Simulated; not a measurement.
# AlBH5S+ (SMILES [BH2][AlH][SH2+]): functionals against CCSD(T) at one geometry

The atoms stand at a frame of a short trajectory. How far do the functionals agree with CCSD(T) there?

Method: single points in def2-TZVPP; program: unnamed code, Gaussian basis.

Cores are frozen in the correlated methods.

## Step 1: The starting structure

SMILES `[BH2][AlH][SH2+]`, 8 atoms, charge 1, spin multiplicity 1.

Atoms are counted from 1 here; the program's logs count them from 0.

Bond lengths: B1–Al2 2.108 Å, B1–H4 1.224 Å, B1–H5 1.181 Å, Al2–S3 2.478 Å, Al2–H6 1.605 Å, S3–H7 1.385 Å, S3–H8 1.333 Å. Angles: Al2–B1–H4 120.2°, Al2–B1–H5 116.5°, H4–B1–H5 123.3°, B1–Al2–S3 115.4°, B1–Al2–H6 149.9°, S3–Al2–H6 94.6°, Al2–S3–H7 99.8°, Al2–S3–H8 94.7°, H7–S3–H8 87.0°.

Geometry (Å):

```xyz
8
AlBH5S
B    -1.25051    1.07605   -1.26938
Al   -0.02448    0.57919    0.37160
S     0.92822   -1.70773    0.33185
H    -1.39348    0.28551   -2.19225
H    -1.75286    2.14459   -1.24793
H     0.59321    0.95013    1.80565
H     2.22804   -1.42741    0.71883
H     0.67240   -1.95390    1.61696
```

## Step 2: PBE-D4/def2-TZVPP

File run/in.yaml:

```yaml
crystal:
  periodic: [false, false, false]
  atoms:
    - {symbol: B, position_ang: [-1.250510, 1.076054, -1.269381]}
    - {symbol: Al, position_ang: [-0.024481, 0.579187, 0.371599]}
    - {symbol: S, position_ang: [0.928221, -1.707726, 0.331849]}
    - {symbol: H, position_ang: [-1.393483, 0.285512, -2.192254]}
    - {symbol: H, position_ang: [-1.752863, 2.144593, -1.247934]}
    - {symbol: H, position_ang: [0.593209, 0.950130, 1.805652]}
    - {symbol: H, position_ang: [2.228039, -1.427407, 0.718833]}
    - {symbol: H, position_ang: [0.672397, -1.953896, 1.616960]}
basis:
  gaussian: {orbitals: def2-TZVPP}
total_charge: 1
hamiltonian: {xc: pbe, dispersion: d4}
output: {forces: true}
```

Run with:

```bash
$ dft run in.yaml --threads 2 --pin off --events-out ev --progress --plain --max-ram 3481MiB
```

The log of the run:

```text
Functional definition: PBE
  name "PBE"
  cite "Perdew, Burke & Ernzerhof, Phys. Rev. Lett. 77, 3865 (1996) doi:10.1103/PhysRevLett.77.3865"
  parent pbe
  parameter kappa = 0.804
  parameter beta = 0.06672455060314922
  exchange = pbe_x(kappa = kappa, mu = beta*pi^2/3)
  correlation = pbe_c(beta = beta)
1017 factors; their error is unknown
mean field evaluation 1: about -18167.4452 eV, gradient 3.9e1 eV
mean field evaluation 2: about -18167.0959 eV, gradient 4.1e1 eV
mean field evaluation 4: about -18172.4041 eV, gradient 2.4e0 eV
mean field evaluation 8: about -18172.4216 eV, gradient 3.6e-2 eV
mean field evaluation 16: about -18172.4061 eV, gradient 2.0e-4 eV
mean field -18172.40609327 eV, -667.8236062284 hartree, gradient 3.5e-5 eV, S^2 0.000000; 0 other end points of the search recorded, 0 dependent functions left out
the calculation of the forces begins
reference -18172.40614130 eV, -667.8236079935 hartree; 19, 19 occupied and 166, 166 virtual orbitals, 1017 factors
Total energy: -18172.51672422 eV, -667.8276718407 hartree
Atom 0 at    -1.250510     1.076054    -1.269381 Å, force    -0.009522    -0.606484    -0.720936 eV/Å
Atom 1 at    -0.024481     0.579187     0.371599 Å, force     0.492560    -0.005224     0.903396 eV/Å
Atom 2 at     0.928221    -1.707726     0.331849 Å, force     0.826928    -0.217927    -0.476484 eV/Å
Atom 3 at    -1.393483     0.285512    -2.192254 Å, force    -0.007960     0.461626     0.439898 eV/Å
Atom 4 at    -1.752863     2.144593    -1.247934 Å, force    -0.235644     0.280471    -0.109110 eV/Å
Atom 5 at     0.593209     0.950130     1.805652 Å, force    -0.206940     0.157551    -0.308490 eV/Å
Atom 6 at     2.228039    -1.427407     0.718833 Å, force    -0.445197     0.087230    -0.384101 eV/Å
Atom 7 at     0.672397    -1.953896     1.616960 Å, force    -0.414224    -0.157243     0.655827 eV/Å
Dipole moment:     0.122483     0.035466     0.161628 e Å
```

Wall time 3.5 s (2 threads of Arm Neoverse N1, shared host); peak memory 0.19 GiB.

## Step 3: r2SCAN-D4/def2-TZVPP

Edit run/in.yaml of step 2 so:

```diff
@@ -14,3 +14,3 @@
 total_charge: 1
-hamiltonian: {xc: pbe, dispersion: d4}
+hamiltonian: {xc: r2scan, dispersion: d4}
 output: {forces: true}
```

Run with:

```bash
$ dft run in.yaml --threads 2 --pin off --events-out ev --progress --plain --max-ram 3481MiB
```

The log of the run, cut to the lines that bear on the results:

```text
Functional definition: r2SCAN
  name "r2SCAN"
  cite "Furness, Kaplan, Ning, Perdew & Sun, J. Phys. Chem. Lett. 11, 8208 (2020) doi:10.1021/acs.jpclett.0c02405"
  cite "Furness, Kaplan, Ning, Perdew & Sun, J. Phys. Chem. Lett. 11, 9248 (2020) doi:10.1021/acs.jpclett.0c03077"
  parent r2scan
[...]
1017 factors; their error is unknown
[...]
mean field -18180.14365904 eV, -668.1079565256 hartree, gradient 5.6e-5 eV, S^2 0.000000; 0 other end points of the search recorded, 0 dependent functions left out
[...]
reference -18180.14367360 eV, -668.1079570610 hartree; 19, 19 occupied and 166, 166 virtual orbitals, 1017 factors
Total energy: -18180.16964014 eV, -668.1089113135 hartree
Atom 0 at    -1.250510     1.076054    -1.269381 Å, force    -0.034419    -0.570277    -0.748962 eV/Å
Atom 1 at    -0.024481     0.579187     0.371599 Å, force     0.570851    -0.075156     1.003906 eV/Å
Atom 2 at     0.928221    -1.707726     0.331849 Å, force     0.982359    -0.117282    -0.149442 eV/Å
Atom 3 at    -1.393483     0.285512    -2.192254 Å, force    -0.001713     0.590849     0.563851 eV/Å
Atom 4 at    -1.752863     2.144593    -1.247934 Å, force    -0.176697     0.112048    -0.144450 eV/Å
Atom 5 at     0.593209     0.950130     1.805652 Å, force    -0.280281     0.132188    -0.467081 eV/Å
Atom 6 at     2.228039    -1.427407     0.718833 Å, force    -0.672426     0.045922    -0.472509 eV/Å
Atom 7 at     0.672397    -1.953896     1.616960 Å, force    -0.387676    -0.118292     0.414686 eV/Å
Dipole moment:     0.136298     0.025928     0.173347 e Å
```

It took 6.5 s on 2 threads of Arm Neoverse N1, shared host; peak memory 0.21 GiB.

## Step 4: PBE0-D4/def2-TZVPP

Edit run/in.yaml of step 3 so:

```diff
@@ -14,3 +14,3 @@
 total_charge: 1
-hamiltonian: {xc: r2scan, dispersion: d4}
-output: {forces: true}
+hamiltonian: {xc: pbe0, dispersion: d4}
+output: {forces: true, orbitals: {seedname: orbitals}}
```

Run with:

```bash
$ dft run in.yaml --threads 2 --pin off --events-out ev --progress --plain --max-ram 3481MiB
```

The log of the run, cut to the lines that bear on the results:

```text
Functional definition: PBE0
  name "PBE0"
  cite "Adamo & Barone, J. Chem. Phys. 110, 6158 (1999) doi:10.1063/1.478522"
[... 2 set-up lines as earlier in the session ...]
[...]
1079 factors; their error is unknown
[...]
mean field -18174.26127130 eV, -667.8917827635 hartree, gradient 2.5e-5 eV, S^2 0.000000; 0 other end points of the search recorded, 0 dependent functions left out
[...]
reference -18174.26130746 eV, -667.8917840925 hartree; 19, 19 occupied and 166, 166 virtual orbitals, 1079 factors
Total energy: -18174.35569687 eV, -667.8952528391 hartree
Atom 0 at    -1.250510     1.076054    -1.269381 Å, force    -0.028627    -0.589717    -0.754392 eV/Å
Atom 1 at    -0.024481     0.579187     0.371599 Å, force     0.552451    -0.073888     0.972971 eV/Å
Atom 2 at     0.928221    -1.707726     0.331849 Å, force     1.017455    -0.078877    -0.086833 eV/Å
Atom 3 at    -1.393483     0.285512    -2.192254 Å, force     0.007149     0.566593     0.558168 eV/Å
Atom 4 at    -1.752863     2.144593    -1.247934 Å, force    -0.179655     0.144324    -0.123580 eV/Å
Atom 5 at     0.593209     0.950130     1.805652 Å, force    -0.269468     0.122347    -0.455442 eV/Å
Atom 6 at     2.228039    -1.427407     0.718833 Å, force    -0.698808     0.036841    -0.502509 eV/Å
Atom 7 at     0.672397    -1.953896     1.616960 Å, force    -0.400497    -0.127621     0.391618 eV/Å
Dipole moment:     0.133101     0.035989     0.175574 e Å
```

Run time: 6 s. Hardware: 2 threads of Arm Neoverse N1, shared host; peak memory 0.38 GiB.

## Step 5: wB97M-V/def2-TZVPP

Edit run/in.yaml of step 4 so:

```diff
@@ -14,3 +14,3 @@
 total_charge: 1
-hamiltonian: {xc: pbe0, dispersion: d4}
-output: {forces: true, orbitals: {seedname: orbitals}}
+hamiltonian: {xc: {name: wB97M-V}}
+output: {forces: true}
```

Run with:

```bash
$ dft run in.yaml --threads 2 --pin off --events-out ev --progress --plain --max-ram 3481MiB
```

The log of the run, cut to the lines that bear on the results:

```text
Functional definition: wB97M-V
  name "wB97M-V"
  cite "Mardirossian & Head-Gordon, J. Chem. Phys. 144, 214110 (2016) doi:10.1063/1.4952647"
  cite "Becke, J. Chem. Phys. 107, 8554 (1997) doi:10.1063/1.475007"
  cite "Vydrov & Van Voorhis, J. Chem. Phys. 133, 244103 (2010) doi:10.1063/1.3521275"
  # Of w^i u^j: cxij and so on, Table III.
[...]
  gx(w, u) = 1 - cx + cx01*u + cx10*w
  gss(w, u) = css00 + css04*u^4 + css10*w + css20*w^2 + css43*w^4*u^3
  gos(w, u) = cos00 + cos10*w + (cos20 + cos21*u)*w^2 + (cos60 + cos61*u)*w^6
[...]
      + integral(e_c_pw_mod_opposite_spin*gos(b97_w_opposite, b97_u_opposite)) + vv10(b, c)
1027 factors; their error is unknown
259 factors; integrals over basis functions are off by at most 1.4e-5 eV
[...]
mean field -18180.45803801 eV, -668.1195097397 hartree, gradient 4.6e-5 eV, S^2 0.000000; 0 other end points of the search recorded, 0 dependent functions left out
[...]
reference -18180.45809511 eV, -668.1195118384 hartree; 19, 19 occupied and 166, 166 virtual orbitals, 1027 factors
Total energy: -18180.45809511 eV, -668.1195118384 hartree
Atom 0 at    -1.250510     1.076054    -1.269381 Å, force    -0.051899    -0.557392    -0.771877 eV/Å
Atom 1 at    -0.024481     0.579187     0.371599 Å, force     0.514327     0.056341     1.023326 eV/Å
Atom 2 at     0.928221    -1.707726     0.331849 Å, force     1.091730    -0.128569     0.021833 eV/Å
Atom 3 at    -1.393483     0.285512    -2.192254 Å, force     0.033359     0.667098     0.688532 eV/Å
Atom 4 at    -1.752863     2.144593    -1.247934 Å, force    -0.093302    -0.028534    -0.119917 eV/Å
Atom 5 at     0.593209     0.950130     1.805652 Å, force    -0.336510     0.073414    -0.618480 eV/Å
Atom 6 at     2.228039    -1.427407     0.718833 Å, force    -0.775730     0.023196    -0.523483 eV/Å
Atom 7 at     0.672397    -1.953896     1.616960 Å, force    -0.381975    -0.105554     0.300066 eV/Å
Dipole moment:     0.127042     0.040553     0.168388 e Å
```

Wall time 16 s (2 threads of Arm Neoverse N1, shared host); peak memory 0.48 GiB.

## Step 6: CCSD(T)/def2-TZVPP

Edit run/in.yaml of step 5 so:

```diff
@@ -14,3 +14,3 @@
 total_charge: 1
-hamiltonian: {xc: {name: wB97M-V}}
+correlation: {method: ccsd_t}
 output: {forces: true}
```

Run with:

```bash
$ dft run in.yaml --threads 2 --pin off --events-out ev --progress --plain --max-ram 3481MiB
```

The log of the run, cut to the lines that bear on the results:

```text
Functional definition: HF
  name "HF"
  cite "Fock, Z. Phys. 61, 126 (1930) doi:10.1007/BF01340294"
[... 1 set-up line as earlier in the session ...]
[...]
1057 factors; integrals over basis functions are off by at most 1.1e-3 eV
[...]
mean field -18144.27331257 eV, -666.7897456066 hartree, gradient 2.6e-6 eV, S^2 0.000000; 0 other end points of the search recorded, 0 dependent functions left out
11 core orbitals not correlated: weight in the atoms' cores, before any rotation towards them, 1.000 or more for the frozen orbitals, at most 0.000 for the correlated occupied ones
reference -18144.27331257 eV, -666.7897456066 hartree; 8, 8 occupied and 166, 166 virtual orbitals, 1057 factors
second order -9.46489070 eV of doubles, -0.00000000 eV of singles
cycle   1  -10.51588491 eV  change    -1.1e0 eV  update   7.6e-2
[...]
cycle  10  -10.93223912 eV  change    4.2e-6 eV  update   6.2e-6
perturbative correction -0.37868906 eV, -0.0139165663 hartree
[...]
working
working
working
working
working
working
Total energy: -18155.58424074 eV, -667.2054145503 hartree
Atom 0 at    -1.250510     1.076054    -1.269381 Å, force    -0.065864    -0.550739    -0.791699 eV/Å
Atom 1 at    -0.024481     0.579187     0.371599 Å, force     0.606934    -0.057437     1.083439 eV/Å
Atom 2 at     0.928221    -1.707726     0.331849 Å, force     1.084232    -0.116175     0.027611 eV/Å
Atom 3 at    -1.393483     0.285512    -2.192254 Å, force     0.003664     0.596018     0.579039 eV/Å
Atom 4 at    -1.752863     2.144593    -1.247934 Å, force    -0.169808     0.097833    -0.144476 eV/Å
Atom 5 at     0.593209     0.950130     1.805652 Å, force    -0.303970     0.120120    -0.522703 eV/Å
Atom 6 at     2.228039    -1.427407     0.718833 Å, force    -0.765393     0.025748    -0.531276 eV/Å
Atom 7 at     0.672397    -1.953896     1.616960 Å, force    -0.389794    -0.115369     0.300065 eV/Å
Dipole moment:     0.138802     0.030272     0.179551 e Å
```

Wall time 6.8 min (2 threads of Arm Neoverse N1, shared host); peak memory 1.8 GiB.

## Step 7: Side by side

| method | RMS force component (eV/Å) | RMS error against CCSD(T) (eV/Å) | angle to CCSD(T) forces (°) |
| --- | --- | --- | --- |
| PBE-D4 | 0.438 | 0.180 | 21.1 |
| r2SCAN-D4 | 0.469 | 0.059 | 6.2 |
| PBE0-D4 | 0.470 | 0.051 | 5.1 |
| wB97M-V | 0.500 | 0.057 | 6.6 |
| CCSD(T) | 0.497 | reference | reference |

Energy less the free neutral atoms in their ground states at the same level (atoms from separate runs):

Differences are taken before rounding.

| method | rung | energy less atoms (kJ/mol) | from CCSD(T) (kJ/mol) |
| --- | --- | --- | --- |
| PBE-D4 | GGA | -1453.2 | -47.5 |
| r2SCAN-D4 | meta-GGA | -1465.6 | -59.8 |
| PBE0-D4 | hybrid | -1441.6 | -35.8 |
| wB97M-V | range-separated hybrid | -1473.4 | -67.7 |
| Hartree-Fock | wavefunction | -1002.9 | +402.9 |
| MP2 | wavefunction | -1402.5 | +3.3 |
| CCSD | wavefunction | -1388.1 | +17.7 |
| CCSD(T) | wavefunction | -1405.7 | 0 |

What each level took, beside its miss in the forces (shared host):

| method | time | RMS force error (eV/Å) |
| --- | --- | --- |
| PBE-D4 | 3.5 s | 0.180 |
| r2SCAN-D4 | 6.5 s | 0.059 |
| PBE0-D4 | 6 s | 0.051 |
| wB97M-V | 16 s | 0.057 |
| CCSD(T) | 6.8 min | 0 |

## Step 8: Results

```
                                  quantity                                                             value
energy less free atoms, CCSD(T)/def2-TZVPP                                                    -1405.7 kJ/mol
                       RMS force component                              0.438 to 0.500 eV/Å over the methods
                           RMS force error  PBE-D4 0.180, r2SCAN-D4 0.059, PBE0-D4 0.051, wB97M-V 0.057 eV/Å
                    HOMO and LUMO, PBE0-D4                                               -12.88 and -8.09 eV
                             T1 diagnostic                                                             0.010
```

In words: Against CCSD(T) the functionals' energies less atoms differ by -67.7 to -35.8 kJ/mol, PBE-D4 by -47.5 kJ/mol. CCSD(T) in triple zeta still lacks some correlation energy of the bonds, so part of these gaps is its own basis error and they don't rank the functionals. On forces the order runs from PBE0-D4 to PBE-D4. Frozen-core CCSD(T) forces in triple zeta carry basis errors of their own, and this is one geometry, so small gaps rank nothing.
